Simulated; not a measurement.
## Rock-salt ScN

The numbers are results of PBE-D3(BJ) (PAW), not measurements.

Numerical settings: plane-wave cutoff 520 eV, 14×14×14 k mesh, Fermi–Dirac smearing 0.01 eV, scalar-relativistic PAW data made under PBE.

Cell: relaxed at this level.

For rock-salt ScN, the equilibrium volume per atom is 11.17 Å³/atom, the bulk modulus is 210 GPa and the lattice parameter a is 4.471 Å. The band gap comes out as zero (no gap) and the pressure derivative B′ of the bulk modulus comes out as 4.2.

Measured, for comparison: band gap 0.9 ± 0.1 eV (temperature not stated, not corrected to a static lattice, indirect Γ-X, our sources range from 0.90 to 1.30; as tabulated in Qteish et al. (2006), arXiv:cond-mat/0611435); equilibrium volume per atom 11.40 Å³/atom (room temperature, not corrected to a static lattice; as tabulated in Ekuma et al. (2012), arXiv:1206.4277); lattice constant a 4.501 Å (room temperature, not corrected to a static lattice, our sources range from 4.500 to 4.520; as tabulated in Ekuma et al. (2012), arXiv:1206.4277). Computed (rounded) less measured: band gap not scored (sources differ), equilibrium volume per atom -2.0 %, lattice constant a -0.7 % (-0.6 % to -1.1 % over the range). A static lattice is as a rule a little smaller and stiffer than an uncorrected measurement, which narrows the difference in the lattice constant a and would widen misses of the other sign.

Note: the gap of the solid is closed in this run; this level leaves the solid without a gap, although one is measured.

Static lattice: no zero-point or thermal effects.
